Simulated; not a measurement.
**PH4 (doublet): correlated methods under varied settings at a displaced geometry (v1)**

Aim: run PH4 (doublet) at one geometry under a spread of methods and options, and see what each costs and gives.

Method: the settings change from run to run; program: unnamed code, Gaussian basis.

22 further runs of the same task are left out: 9 that didn't finish, 13 set aside as unsound or not needed.

## 1. What is computed

The geometry is a PBE0/def2-TZVP stationary point (not a proven minimum) with its atoms shifted at random (size 0.040 Å).

5 atoms, charge 0, spin multiplicity 2.

Atoms are counted from 1 here; the program's logs count them from 0.

Bond lengths: P1–H2 1.530 Å, P1–H3 1.415 Å, P1–H4 1.461 Å, P1–H5 1.439 Å. Angles: H2–P1–H3 90.9°, H2–P1–H4 91.5°, H2–P1–H5 174.9°, H3–P1–H4 101.2°, H3–P1–H5 92.7°, H4–P1–H5 91.3°.

## 2. MRCISD+Q(relaxed)(5,4)/6-31G

Input file in.yaml:

```yaml
crystal:
  periodic: [false, false, false]
  atoms:
    - {symbol: P, position_ang: [0.048719, -0.000113, 0.004732]}
    - {symbol: H, position_ang: [0.163836, -0.016255, -1.521089]}
    - {symbol: H, position_ang: [-0.812407, 1.121293, -0.049034]}
    - {symbol: H, position_ang: [-0.915184, -1.097997, -0.019232]}
    - {symbol: H, position_ang: [0.066638, -0.003580, 1.443947]}
basis:
  gaussian: {orbitals: 6-31G}
magnetization: {spin_polarized: false, initial_magnetization: 1}
correlation: {method: fic_mrcisd_q_relaxed, electrons: outside_noble_gas, active_space: {window: {electrons: 5, orbitals: 4}, states: [{multiplicity: 2, weights: [0.5, 0.5]}]}}
```

Started as:

```console
> dft run in.yaml --threads 1 --pin off --events-out ev --progress --plain --max-ram 2393MiB
```

The program printed:

```text
Functional definition: HF
  name "HF"
  cite "Fock, Z. Phys. 61, 126 (1930) doi:10.1007/BF01340294"
  parent pbe
[...]
450 factors; integrals over basis functions are off by at most 8.6e-8 eV
[...]
mean field -9329.62898586 eV, -342.8575413808 hartree, gradient 2.2e-6 eV, S^2 0.750000; 0 other end points of the search recorded, 0 dependent functions left out
reference -9329.62898586 eV, -342.8575413808 hartree; 10, 9 occupied and 11, 12 virtual orbitals, 450 factors
state -9329.83227648 eV, -342.8650121730 hartree
state -9325.55973682 eV, -342.7079992369 hartree
contracted CI cycle   1: correlation 0.00000000 eV, 0.0000000000 hartree, residual 1.08e1 eV
contracted CI cycle   2: correlation -2.34709403 eV, -0.0862541146 hartree, residual 1.98e0 eV
contracted CI cycle   3: correlation -2.43973520 eV, -0.0896586149 hartree, residual 5.18e-1 eV
contracted CI cycle   4: correlation -2.44616275 eV, -0.0898948231 hartree, residual 1.63e-1 eV
contracted CI cycle   5: correlation -2.44688322 eV, -0.0899212999 hartree, residual 5.17e-2 eV
contracted CI cycle   6: correlation -2.44696353 eV, -0.0899242511 hartree, residual 1.78e-2 eV
contracted CI cycle   7: correlation -2.44697213 eV, -0.0899245672 hartree, residual 6.39e-3 eV
contracted CI cycle   8: correlation -2.44697329 eV, -0.0899246098 hartree, residual 2.20e-3 eV
contracted CI cycle   9: correlation -2.44697342 eV, -0.0899246146 hartree, residual 7.15e-4 eV
state -9329.83227648 eV, -342.8650121730 hartree; corrected -9332.43398185 eV, -342.9606230820 hartree
contracted CI cycle   1: correlation -0.00000000 eV, -0.0000000000 hartree, residual 1.07e1 eV
contracted CI cycle   2: correlation -2.36905247 eV, -0.0870610725 hartree, residual 2.16e0 eV
contracted CI cycle   3: correlation -2.49230015 eV, -0.0915903411 hartree, residual 7.02e-1 eV
contracted CI cycle   4: correlation -2.50464017 eV, -0.0920438285 hartree, residual 3.10e-1 eV
contracted CI cycle   5: correlation -2.51143605 eV, -0.0922935725 hartree, residual 7.82e-1 eV
contracted CI cycle   6: correlation -2.51173980 eV, -0.0923047350 hartree, residual 9.97e-1 eV
contracted CI cycle   7: correlation -2.50800034 eV, -0.0921673127 hartree, residual 8.04e-2 eV
contracted CI cycle   8: correlation -2.50826381 eV, -0.0921769947 hartree, residual 4.31e-2 eV
contracted CI cycle   9: correlation -2.50833964 eV, -0.0921797816 hartree, residual 2.24e-2 eV
contracted CI cycle  10: correlation -2.50836125 eV, -0.0921805756 hartree, residual 1.32e-2 eV
contracted CI cycle  11: correlation -2.50836583 eV, -0.0921807439 hartree, residual 6.29e-3 eV
contracted CI cycle  12: correlation -2.50836564 eV, -0.0921807369 hartree, residual 7.87e-3 eV
contracted CI cycle  13: correlation -2.50836680 eV, -0.0921807797 hartree, residual 5.27e-3 eV
contracted CI cycle  14: correlation -2.50836727 eV, -0.0921807969 hartree, residual 1.25e-3 eV
contracted CI cycle  15: correlation -2.50836732 eV, -0.0921807986 hartree, residual 4.63e-4 eV
state -9325.55973682 eV, -342.7079992369 hartree; corrected -9328.24880448 eV, -342.8068206505 hartree
Total energy: -9330.34139316 eV, -342.8837218662 hartree
```

Run time: 0.54 s. Hardware: 1 thread of Arm Neoverse V1, shared host.

From the report: 24 determinants; active occupations (of the averaged states) 1.99, 1.97, 0.53, 0.51.

## 3. CCSDT(Q)/B/STO-3G

Input file in.yaml:

```yaml
crystal:
  periodic: [false, false, false]
  atoms:
    - {symbol: P, position_ang: [0.048719, -0.000113, 0.004732]}
    - {symbol: H, position_ang: [0.163836, -0.016255, -1.521089]}
    - {symbol: H, position_ang: [-0.812407, 1.121293, -0.049034]}
    - {symbol: H, position_ang: [-0.915184, -1.097997, -0.019232]}
    - {symbol: H, position_ang: [0.066638, -0.003580, 1.443947]}
basis:
  gaussian: {orbitals: STO-3G}
magnetization: {spin_polarized: true, initial_magnetization: 1}
hamiltonian: {xc: {name: r2SCAN}}
correlation: {method: ccsdt_q_b, electrons: valence}
scf: {lower_state_search: off}
```

Launched as before.

The program printed (excerpt; [...] marks lines left out):

```text
Functional definition: r2SCAN
  name "r2SCAN"
  cite "Furness, Kaplan, Ning, Perdew & Sun, J. Phys. Chem. Lett. 11, 8208 (2020) doi:10.1021/acs.jpclett.0c02405"
  cite "Furness, Kaplan, Ning, Perdew & Sun, J. Phys. Chem. Lett. 11, 9248 (2020) doi:10.1021/acs.jpclett.0c03077"
  parent r2scan
[...]
201 factors; integrals over basis functions are off by at most 2.6e-8 eV
[...]
mean field -9244.01263885 eV, -339.7111986610 hartree, gradient 4.4e-6 eV, S^2 0.758764; 0 other end points of the search recorded, 0 dependent functions left out
5 core orbitals not correlated: weight in the atoms' cores, before any rotation towards them, 0.999 or more for the frozen orbitals, at most 0.000 for the correlated occupied ones
reference -9226.28488392 eV, -339.0597156835 hartree; 5, 4 occupied and 3, 4 virtual orbitals, 201 factors
second order -1.28824092 eV of doubles, -0.09981127 eV of singles
cycle   1  -1.80588756 eV  change   -4.2e-1 eV  update   5.6e-2
[...]
cycle  11  -2.06848993 eV  change    1.2e-7 eV  update   4.5e-7
perturbative correction -0.00042172 eV, -0.0000154980 hartree
Total energy: -9228.35379558 eV, -339.1357467845 hartree
Checks for a lower state left out: stability, starts, cluster_reference, orbital_swaps, neighbouring_geometries, increment
```

Wall time 1.1 s (1 thread of Arm Neoverse V1, shared host).

From the report: ⟨S²⟩ of the determinant 0.759 (pure doublet: 0.75); correlation -2.0689 eV; T1 0.011; largest double amplitude 0.10. The orbitals are Kohn-Sham ones, so correlation energy and T1 don't compare with those on Hartree-Fock orbitals.

## 4. NEVPT2(1,9)/6-31G

Edit in.yaml of step 3 so:

```diff
@@ -9,6 +9,5 @@
 basis:
-  gaussian: {orbitals: STO-3G}
-magnetization: {spin_polarized: true, initial_magnetization: 1}
-hamiltonian: {xc: {name: r2SCAN}}
-correlation: {method: ccsdt_q_b, electrons: valence}
-scf: {lower_state_search: off}
+  gaussian: {orbitals: 6-31G}
+magnetization: {spin_polarized: false, initial_magnetization: 1}
+correlation: {method: sc_nevpt2, electrons: outside_noble_gas, active_space: {window: {electrons: 1, orbitals: 9}}}
+accuracy: high
```

Same command.

The program printed:

```text
Functional definition: HF
  name "HF"
  cite "Fock, Z. Phys. 61, 126 (1930) doi:10.1007/BF01340294"
  parent pbe
  exchange = exact_x
  correlation = 0
473 factors; integrals over basis functions are off by at most 3.1e-9 eV
mean field evaluation 1: about -9329.2788 eV, gradient 8.1e0 eV
mean field evaluation 2: about -9329.2834 eV, gradient 8.1e0 eV
mean field evaluation 4: about -9329.6274 eV, gradient 3.0e-1 eV
mean field evaluation 8: about -9329.6290 eV, gradient 5.4e-7 eV
mean field -9329.62898589 eV, -342.8575413817 hartree, gradient 1.2e-8 eV, S^2 0.750000; 0 other end points of the search recorded, 0 dependent functions left out
reference -9329.62898589 eV, -342.8575413817 hartree; 10, 9 occupied and 11, 12 virtual orbitals, 473 factors
state -9329.62898589 eV, -342.8575413817 hartree
state -9329.62898589 eV, -342.8575413817 hartree; corrected -9331.49191210 eV, -342.9260026574 hartree
WARN: 8 active orbitals are nearly empty or full. The corrections depend on them more than the energy does, and are more stable in an active space without them
Total energy: -9331.49191210 eV, -342.9260026574 hartree
```

Run time: 0.42 s. Hardware: 1 thread of Arm Neoverse V1, shared host.

From the report: 9 determinants; active occupations 1.00, 0.00, 0.00, 0.00, 0.00, 0.00, 0.00, 0.00, 0.00. The report marks this result as in doubt.

## 5. HF/6-31G

Edit in.yaml of step 4 so:

```diff
@@ -9,5 +9,5 @@
 basis:
-  gaussian: {orbitals: 6-31G}
-magnetization: {spin_polarized: false, initial_magnetization: 1}
-correlation: {method: sc_nevpt2, electrons: outside_noble_gas, active_space: {window: {electrons: 1, orbitals: 9}}}
-accuracy: high
+  gaussian: {orbitals: 6-31G, fitting: {mean_field: def2-universal-jkfit}}
+magnetization: {spin_polarized: true, initial_magnetization: 1}
+hamiltonian: {xc: hf}
+output: {orbitals: {seedname: orbitals}}
```

Same command.

The program printed:

```text
Functional definition: HF
  name "HF"
  cite "Fock, Z. Phys. 61, 126 (1930) doi:10.1007/BF01340294"
  parent pbe
  exchange = exact_x
  correlation = 0
200 factors; integrals over basis functions are off by at most 1.1e-1 eV
mean field evaluation 1: about -9329.2836 eV, gradient 6.7e0 eV
mean field evaluation 2: about -9329.7533 eV, gradient 2.1e0 eV
mean field evaluation 4: about -9329.8249 eV, gradient 2.4e-1 eV
mean field -9329.82661125 eV, -342.8648039798 hartree, gradient 1.1e-5 eV, S^2 0.779911; 0 other end points of the search recorded, 0 dependent functions left out
reference -9329.82661125 eV, -342.8648039798 hartree; 10, 9 occupied and 11, 12 virtual orbitals, 200 factors
Total energy: -9329.82661125 eV, -342.8648039798 hartree
```

It took 0.09 s on 1 thread of Arm Neoverse V1, shared host.

From the report: ⟨S²⟩ of the determinant 0.780 (pure doublet: 0.75).

## 6. CCSDT(Q)/B on ROHF/6-31G

Edit in.yaml of step 5 so:

```diff
@@ -9,5 +9,4 @@
 basis:
-  gaussian: {orbitals: 6-31G, fitting: {mean_field: def2-universal-jkfit}}
-magnetization: {spin_polarized: true, initial_magnetization: 1}
-hamiltonian: {xc: hf}
-output: {orbitals: {seedname: orbitals}}
+  gaussian: {orbitals: 6-31G}
+magnetization: {spin_polarized: false, initial_magnetization: 1}
+correlation: {method: ccsdt_q_b, electrons: outside_noble_gas}
```

Launched as before.

The program printed (excerpt; [...] marks lines left out):

```text
Functional definition: HF
  name "HF"
  cite "Fock, Z. Phys. 61, 126 (1930) doi:10.1007/BF01340294"
  parent pbe
[...]
450 factors; integrals over basis functions are off by at most 8.6e-8 eV
[...]
mean field -9329.62898586 eV, -342.8575413808 hartree, gradient 2.2e-6 eV, S^2 0.750000; 0 other end points of the search recorded, 0 dependent functions left out
[...]
5 core orbitals not correlated: weight in the atoms' cores, before any rotation towards them, 1.000 or more for the frozen orbitals, at most 0.000 for the correlated occupied ones
reference -9329.62898586 eV, -342.8575413808 hartree; 5, 4 occupied and 11, 12 virtual orbitals, 450 factors
second order -1.95727952 eV of doubles, -0.09672969 eV of singles
cycle   1  -2.52649818 eV  change   -4.7e-1 eV  update   5.7e-2
[...]
cycle  12  -2.78492529 eV  change    4.7e-7 eV  update   5.3e-7
perturbative correction -0.00172505 eV, -0.0000633944 hartree
Total energy: -9332.41563620 eV, -342.9599488918 hartree
```

Run time: 0.87 s. Hardware: 1 thread of Arm Neoverse V1, shared host.

From the report: correlation -2.7867 eV; T1 0.020; largest double amplitude 0.08.

## 7. CCSD/def2-TZVP

Edit in.yaml of step 6 so:

```diff
@@ -9,4 +9,6 @@
 basis:
-  gaussian: {orbitals: 6-31G}
+  gaussian: {orbitals: def2-TZVP, fitting: {mean_field: def2-universal-jkfit}}
 magnetization: {spin_polarized: false, initial_magnetization: 1}
-correlation: {method: ccsdt_q_b, electrons: outside_noble_gas}
+hamiltonian: {xc: {name: PBE0}}
+correlation: {method: ccsd, electrons: valence}
+output: {forces: true}
```

The command is unchanged.

The program printed (excerpt; [...] marks lines left out):

```text
Functional definition: PBE0
  name "PBE0"
  cite "Adamo & Barone, J. Chem. Phys. 110, 6158 (1999) doi:10.1063/1.478522"
  cite "Perdew, Burke & Ernzerhof, Phys. Rev. Lett. 77, 3865 (1996) doi:10.1103/PhysRevLett.77.3865"
  parent pbe
[...]
200 factors; integrals over basis functions are off by at most 8.5e-1 eV
[...]
mean field -9347.94016425 eV, -343.5304647748 hartree, gradient 2.4e-6 eV, S^2 0.750000; 0 other end points of the search recorded, 0 dependent functions left out
[...]
5 core orbitals not correlated: weight in the atoms' cores, before any rotation towards them, 1.000 or more for the frozen orbitals, at most 0.000 for the correlated occupied ones
reference -9332.41245437 eV, -342.9598319619 hartree; 5, 4 occupied and 51, 52 virtual orbitals, 200 factors
second order -4.84306333 eV of doubles, -0.24773141 eV of singles
cycle   1  -5.63553452 eV  change   -5.5e-1 eV  update   5.6e-2
[...]
cycle  11  -5.85030218 eV  change    3.0e-7 eV  update   2.0e-6
[...]
Total energy: -9338.26275655 eV, -343.1748266014 hartree
Atom 0 at     0.048719    -0.000113     0.004732 Å, force    -1.064588    -0.648643    -0.920792 eV/Å
Atom 1 at     0.163836    -0.016255    -1.521089 Å, force     0.162694    -0.033593     0.010990 eV/Å
Atom 2 at    -0.812407     1.121293    -0.049034 Å, force     0.058123    -0.154683     0.041492 eV/Å
Atom 3 at    -0.915184    -1.097997    -0.019232 Å, force     0.646852     0.807303    -0.036101 eV/Å
Atom 4 at     0.066638    -0.003580     1.443947 Å, force     0.196919     0.029616     0.904410 eV/Å
Dipole moment:    -0.073081     0.010605     0.041329 e Å
```

It took 4.3 s on 1 thread of Arm Neoverse V1, shared host.

From the report: correlation -5.8503 eV; T1 0.019; largest double amplitude 0.04. The orbitals are Kohn-Sham ones, so correlation energy and T1 don't compare with those on Hartree-Fock orbitals.

## 8. All runs side by side

Where basis and cores are those of an earlier FCI/6-31G run (-9332.4159 eV), and the state is the same kind, the miss against it is given. † marks a result that the program doubts.

```csv
level,correlated,functions,energy (eV),from FCI (meV),time
"MRCISD+Q(relaxed)(5,4)/6-31G (mean of several states)",outside noble gas,21,-9330.3414,,0.54 s
CCSDT(Q)/B/STO-3G (on r2SCAN orbitals),valence,13,-9228.3538,,1.1 s
"NEVPT2(1,9)/6-31G †",outside noble gas,21,-9331.4919,924.0,0.42 s
HF/6-31G,,21,-9329.8266,2589.3,0.09 s
CCSDT(Q)/B on ROHF/6-31G,outside noble gas,21,-9332.4156,0.3,0.87 s
CCSD/def2-TZVP (on PBE0 orbitals),valence,61,-9338.2628,,4.3 s
```

## 9. Summary of results

| quantity | value |
| --- | --- |
| runs | 6 |
| quickest | HF/6-31G, 0.09 s |
| slowest | CCSD/def2-TZVP (on PBE0 orbitals), 4.3 s |

Total energies in different bases, with other cores or another treatment of relativity can't be set against each other. CCSD/def2-TZVP (on PBE0 orbitals) took 48 times as long as HF/6-31G; the jobs differ in more than the method. Among the correlated runs with a miss given, it spans +0 to +924 meV. Hartree-Fock, CASSCF and CASCI lack dynamic correlation by design.
